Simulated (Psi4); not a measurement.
**NS (Mononitrogen monosulfide), step by step**

Wanted: a structure relaxation (UB97-3c/def2-mTZVP), then the harmonic vibrations, then a single-point energy (UCCSD(T)/cc-pVTZ) of NS (Mononitrogen monosulfide). 

Program for the calculation: Psi4 1.11.

**Experimental background.**

From NIST CCCBDB, for the gas: dipole moment 1.81 D.

The results are compared with them further down.

### 1 The structure to begin with

The species is NS (2 atoms), meant as a doublet with charge 0. As SMILES, `[N]=S`. The shape is that of a PBE0-D4/def2-TZVP optimisation. The run starts from this shape.

Bond lengths: N1–S2 1.486 Å.

### 2 A geometry optimisation at UB97-3c/def2-mTZVP (density fitting) (run 1)

Input file job.py:

```python
import psi4

psi4.set_memory('1600 MB')
psi4.set_num_threads(1)
psi4.set_output_file('output.dat', False)

molecule = psi4.geometry("""
0 2
N      0.000000     0.000000    -0.011220
S      0.000000     0.000000     1.474400
symmetry c1
""")

options = {'reference': 'uks', 'geom_maxiter': 60}
psi4.set_options(options)

e_tot, wfn = psi4.optimize("b97-3c", return_wfn=True)
print('E =', round(e_tot, 9))
molecule.save_xyz_file('final.xyz', False)
for k, v in sorted(psi4.core.scalar_variables().items()):
    print(f'{k:45s} {v:18.10f}')
```

Command:

```
$ python job.py
```

output.dat:

```text
[...]
  Running in c1 symmetry.
[...]
  Nuclear repulsion =   39.894352253631489
[...]
  Multiplicity = 2
[...]
  Nalpha       = 12
  Nbeta        = 11
[...]
    Number of basis functions: 41
[...]
   @DF-UKS iter   1:  -452.43947657815806    1.12450e-01   2.08689e-02 DIIS/ADIIS
[...]
   @DF-UKS iter   8:  -452.77651792049812   -3.92220e-12   4.83192e-09 DIIS
[...]
   @S^2 Observed:                7.575533702E-01
[...]
    Orbital Energies [Eh]
    ---------------------
    Alpha Occupied:
       1A    -88.103851     2A    -14.064398     3A     -7.792845
       4A     -5.822655     5A     -5.820211     6A     -5.815662
       7A     -0.870735     8A     -0.556676     9A     -0.360870
      10A     -0.360816    11A     -0.348593    12A     -0.179839
    Alpha Virtual:
      13A     -0.174254    14A      0.019422    15A      0.221924
      16A      0.237895    17A      0.245211    18A      0.305546
      19A      0.326378    20A      0.355593    21A      0.357343
      22A      0.548111    23A      0.550259    24A      0.588514
      25A      0.598177    26A      0.599840    27A      0.972913
[...]
  @DF-UKS Final Energy:  -452.77651792049812
   => Energetics <=
    Nuclear Repulsion Energy =             39.0567460624460878
    One-Electron Energy =                -701.2482526311424635
    Two-Electron Energy =                 241.8008434991238005
    DFT Exchange-Correlation Energy =     -32.3792145943603842
    Empirical Dispersion Energy =          -0.0066402565651379
    VV10 Nonlocal Energy =                  0.0000000000000000
    Total Energy =                       -452.7765179204981223
  UHF NO Occupations:
  HONO-2 :   10  A 1.9991103
  HONO-1 :   11  A 1.9978687
[...]
 Multipole Moments:
 ------------------------------------------------------------------------------------
     Multipole            Electronic (a.u.)      Nuclear  (a.u.)        Total (a.u.)
 ------------------------------------------------------------------------------------
 L = 1.  Multiply by 2.5417464519 to convert [e a0] to [Debye]
 Dipole X            :          0.0000000            0.0000000            0.0000000
 Dipole Y            :         -0.0000000            0.0000000           -0.0000000
 Dipole Z            :          0.6847240            0.0152619            0.6999859
 Magnitude           :                                                    0.6999859
[...]
  -Total Gradient:
     Atom            X                  Y                   Z
    ------   -----------------  -----------------  -----------------
       1        0.000000000000     0.000000000000     0.000120248396
       2        0.000000000000     0.000000000000    -0.000031965264
[...]
    Final optimized geometry and variables:
    Molecular point group: c1
    Full point group: C_inf_v
    Geometry (in Angstrom), charge = 0, multiplicity = 2:
    N            0.000000000000     0.000000000000    -1.055287415617
    S            0.000000000000     0.000000000000     0.462193008899
[...]
```

Standard output:

```text
Optimizer: Optimization complete!
E = -452.77651792
B973C DISPERSION CORRECTION ENERGY                 -0.0020757441
CURRENT ENERGY                                   -452.7765179205
CURRENT REFERENCE ENERGY                         -452.7765179205
DD SOLVATION ENERGY                                 0.0000000000
DFT FUNCTIONAL TOTAL ENERGY                      -452.7698776639
DFT TOTAL ENERGY                                 -452.7765179205
DFT VV10 ENERGY                                     0.0000000000
DFT XC ENERGY                                     -32.3792145944
DISPERSION CORRECTION ENERGY                       -0.0020757441
GRID ELECTRONS ALPHA                               12.0000001392
GRID ELECTRONS BETA                                10.9999999550
GRID ELECTRONS TOTAL                               23.0000000942
NUCLEAR REPULSION ENERGY                           39.0567460624
ONE-ELECTRON ENERGY                              -701.2482526311
OPTIMIZATION ITERATIONS                             4.0000000000
PCM POLARIZATION ENERGY                             0.0000000000
PE ENERGY                                           0.0000000000
SCF ITERATION ENERGY                             -452.7765179205
SCF ITERATIONS                                      8.0000000000
SCF TOTAL ENERGY                                 -452.7765179205
TWO-ELECTRON ENERGY                               241.8008434991
XC GRID RADIAL POINTS                              75.0000000000
XC GRID SPHERICAL POINTS                          302.0000000000
XC GRID TOTAL POINTS                            42410.0000000000
```

Wall time 12 s (1 thread of Intel Xeon Platinum 8175M at 2.50GHz (Skylake/Cascade Lake), shared host); peak memory 0.32 GiB.

Steps, from the record of the run:

```csv
step,energy from the first frame kept (eV),largest force (eV/Å)
0,0.0000,1.8085
1,-0.0257,0.4915
2,-0.0280,0.0454
3,-0.0280,0.0062
```

After the run. Bond lengths: N1–S2 1.517 Å.

### 3 The harmonic vibrations at UB97-3c/def2-mTZVP (density fitting) (run 2)

Input file ns.py:

```python
import psi4

psi4.set_memory(1600000000)
psi4.set_num_threads(1)
psi4.core.set_output_file('output.dat', False)

molecule = psi4.geometry("""
0 2
N      0.000000     0.000000    -0.033376
S      0.000000     0.000000     1.484104
""")

psi4.set_options({
    'reference': 'uks',
    't': 298.15,
    'rotational_symmetry_number': 1,
})

e, wfn = psi4.frequencies("b97-3c", return_wfn=True)
print(f'total energy {e:.8f} hartree = {e * 27.211386:.5f} eV')
print('wavenumbers / cm^-1:', wfn.frequencies().np.round(1))
for k in ('ZPVE', 'ENTHALPY', 'GIBBS FREE ENERGY'):
    print(f'{k}: {psi4.variable(k):.8f} Eh')
```

Command:

```
$ python ns.py
```

output.dat, cut to the lines that bear on the results:

```text
[...]
  Running in c2v symmetry.
[...]
  Nuclear repulsion =   39.056756988586343
[...]
  Multiplicity = 2
[...]
  Nalpha       = 12
  Nbeta        = 11
[...]
    Number of basis functions: 41
[...]
   @DF-UKS iter   1:  -452.44672620650090    6.03713e-02   3.42815e-02 DIIS/ADIIS
[...]
  Running in cs symmetry.
[...]
   @DF-UKS iter  13:  -452.77651792007259   -1.54046e-11   6.90737e-09 DIIS
[...]
   @S^2 Observed:                7.575533852E-01
[...]
  @DF-UKS Final Energy:  -452.77651792007259
   => Energetics <=
    Nuclear Repulsion Energy =             39.0567508919350033
    One-Electron Energy =                -701.2482623281418910
    Two-Electron Energy =                 241.8008485997488037
    DFT Exchange-Correlation Energy =     -32.3792148241407105
    Empirical Dispersion Energy =          -0.0066402594738558
    VV10 Nonlocal Energy =                  0.0000000000000000
    Total Energy =                       -452.7765179200725925
  UHF NO Occupations:
  HONO-2 :    2App 1.9991103
  HONO-1 :    9 Ap 1.9978687
[...]
 Multipole Moments:
[...]
  -Total Gradient:
     Atom            X                  Y                   Z
    ------   -----------------  -----------------  -----------------
       1        0.000000000000     0.000000067297     0.000120442864
       2        0.000000000000    -0.000000017967    -0.000032156369
[...]
  ==> Harmonic Vibrational Analysis <==
[...]
  Freq [cm^-1]                1197.1549
[...]
  IR activ [km/mol]            11.7740
[...]
  Total E_0, Enthalpy at 0 [K]                                                         -452.77379060 [Eh]
[...]
  Total H, Enthalpy at  298.15 [K]                                                     -452.77046901 [Eh]
[...]
  Total G, Gibbs energy at  298.15 [K]                                                 -452.79516379 [Eh]
[...]
```

On the terminal:

```text
total energy -452.77651792 hartree = -12320.67660 eV
wavenumbers / cm^-1: [1197.2]
ZPVE: 0.00272732 Eh
ENTHALPY: -452.77046901 Eh
GIBBS FREE ENERGY: -452.79516379 Eh
```

Run time: 17 s. Hardware: 1 thread of Intel Xeon Platinum 8175M at 2.50GHz (Skylake/Cascade Lake), shared host; peak memory 0.31 GiB.

### 4 A single-point energy at UCCSD(T)/cc-pVTZ (run 3)

Input file ns.dat:

```
memory 1600 MB

molecule mol {
  0 2
  N
  S 1 r2

  r2 = 1.51748
  units angstrom
}

set basis cc-pVTZ
set reference uhf
set scf_type pk
set freeze_core true

energy('ccsd(t)')
```

Command:

```
$ psi4 -i ns.dat -o ns.out -n 1
```

ns.out:

```text
[...]
  Running in c2v symmetry.
[...]
  Nuclear repulsion =   39.056756988586343
[...]
  Multiplicity = 2
[...]
  Nalpha       = 12
  Nbeta        = 11
[...]
    Number of basis functions: 64
[...]
   @UHF iter   1:  -451.87573393697181   -6.21447e-01   8.78172e-03 ADIIS/DIIS
[...]
   @UHF iter  21:  -451.94290314792096    2.16005e-12   9.52500e-09 DIIS
[...]
   @S^2 Observed:                7.995357355E-01
[...]
    Orbital Energies [Eh]
    ---------------------
    Alpha Occupied:
       1A1   -92.031280     2A1   -15.678244     3A1    -9.032086
       1B1    -6.715600     1B2    -6.713804     4A1    -6.710008
       5A1    -1.244604     6A1    -0.835352     2B1    -0.615386
       7A1    -0.564426     2B2    -0.489831     3B1    -0.373409
    Alpha Virtual:
       3B2     0.023705     8A1     0.174202     4B2     0.399265
       4B1     0.401275     9A1     0.435373    10A1     0.489266
       1A2     0.490363    11A1     0.491908    12A1     0.567756
       5B1     0.601850     5B2     0.631677     6B1     0.649397
       6B2     0.698745    13A1     1.015511    14A1     1.071785
[...]
  @UHF Final Energy:  -451.94290314792096
   => Energetics <=
    Nuclear Repulsion Energy =             39.0567569885863435
    One-Electron Energy =                -700.7457309896182096
    Two-Electron Energy =                 209.7460708531108935
    Total Energy =                       -451.9429031479209584
  UHF NO Occupations:
  HONO-2 :    2 B1 1.9912722
  HONO-1 :    2 B2 1.9869742
  HONO-0 :    3 B1 1.0000000
  LUNO+0 :    3 B2 0.0130258
  LUNO+1 :    4 B1 0.0087278
[...]
 Multipole Moments:
 ------------------------------------------------------------------------------------
     Multipole            Electronic (a.u.)      Nuclear  (a.u.)        Total (a.u.)
 ------------------------------------------------------------------------------------
 L = 1.  Multiply by 2.5417464519 to convert [e a0] to [Debye]
 Dipole X            :          0.0000000            0.0000000            0.0000000
 Dipole Y            :          0.0000000            0.0000000            0.0000000
 Dipole Z            :          0.6043675            0.0152619            0.6196294
 Magnitude           :                                                    0.6196294
[...]
      * MP2 total energy                      = -452.289663749900114
[...]
      * CCSD total energy                     = -452.307035247839565
[...]
      * CCSD(T) total energy                     = -452.329095321728744
[...]
```

It took 9.6 s on 1 thread of Intel Xeon Platinum 8175M at 2.50GHz (Skylake/Cascade Lake), shared host; peak memory 0.46 GiB.

### 5 Summary of results

| quantity | value |
| --- | --- |
| run 1, UB97-3c/def2-mTZVP: total energy at the end | -452.77652 Eh |
| run 1, UB97-3c/def2-mTZVP: dipole moment | 1.78 D |
| run 1, UB97-3c/def2-mTZVP: HOMO energy (highest over α and β) | -4.89 eV |
| run 1, UB97-3c/def2-mTZVP: LUMO energy (lowest over α and β) | -4.74 eV |
| run 1, UB97-3c/def2-mTZVP: bond length | 1.517 Å |
| run 1, UB97-3c/def2-mTZVP: ⟨S²⟩ | 0.758 |
| run 2, UB97-3c/def2-mTZVP: harmonic wavenumber | 1197 cm⁻¹ |
| run 2, UB97-3c/def2-mTZVP: zero-point energy | 7.2 kJ/mol |
| run 2, UB97-3c/def2-mTZVP: ideal-gas entropy at 298.15 K (symmetry number 1 as used) | 52.0 cal/(mol K) |
| run 3, UCCSD(T)/cc-pVTZ: total energy | -452.32910 Eh |
| run 3, UCCSD(T)/cc-pVTZ: HOMO energy (Hartree–Fock orbitals) (highest over α and β) | -10.16 eV |
| run 3, UCCSD(T)/cc-pVTZ: LUMO energy (Hartree–Fock orbitals) (lowest over α and β) | 0.65 eV |
| run 3, UCCSD(T)/cc-pVTZ: correlation energy (6 core orbitals frozen) | -386.2 mEh |
| run 3, UCCSD(T)/cc-pVTZ: (T) correction | -22.06 mEh |
| run 3, UCCSD(T)/cc-pVTZ: ⟨S²⟩ of the reference determinant | 0.800 |
| run 3, UCCSD(T)/cc-pVTZ: T1 diagnostic | 0.052 |

What this shows: The optimisation (run 1, UB97-3c/def2-mTZVP) took 4 steps and changed the energy by -0.028 eV. At UB97-3c/def2-mTZVP: Experiment gives 1.81 D for the dipole moment (NIST CCCBDB), so the computed value is 0.03 D (1.7 %) too low. The one mode (run 2, UB97-3c/def2-mTZVP) is real, so the shape is a minimum at this level. The T1 diagnostic (run 3, UCCSD(T)/cc-pVTZ) of 0.052 is above the customary mark for such species, so a single reference may not serve. The triples (run 3, UCCSD(T)/cc-pVTZ) make up 5.7 % of the correlation energy.
